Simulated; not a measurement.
A calculation on rock-salt SrSe returned lattice constant a 6.269 Å, bulk modulus 45.3 GPa, cohesive energy 4.51 eV/atom, formation enthalpy -2.424 eV/atom.

For reference: lattice constant a 6.234 Å (measured, room temperature, no zero-point or thermal correction; as tabulated in Lucero et al. (2012), arXiv:1111.4515); formation enthalpy -1.999 eV/atom (measured, 298 K, copied from a table, unchecked, not corrected to a static lattice; as tabulated in the CRC Handbook).

Which level of theory produced these numbers?
(A) r²SCANh
(B) revPBE
(C) PBE0
(D) PBEsol-D3(BJ)

A, r²SCANh

The others give: revPBE 6.360 Å, 37.8 GPa, 3.91 eV/atom, -2.017 eV/atom; PBEsol-D3(BJ) 6.112 Å, 49.9 GPa, 4.83 eV/atom, -2.134 eV/atom; PBE0 6.269 Å, 44.0 GPa, 4.25 eV/atom, -2.290 eV/atom.

Unless a cell is named, each level is at its own relaxed cell (PBE0 30.80, PBEsol-D3(BJ) 28.54, r²SCANh 30.80, revPBE 32.15 Å³/atom).

Caveats: an element that serves as reference has a cell well above its measured volume (revPBE). The program's density-functional and Hartree–Fock values are scalar-relativistic unless marked +SOC, with PAW data made under PBE.
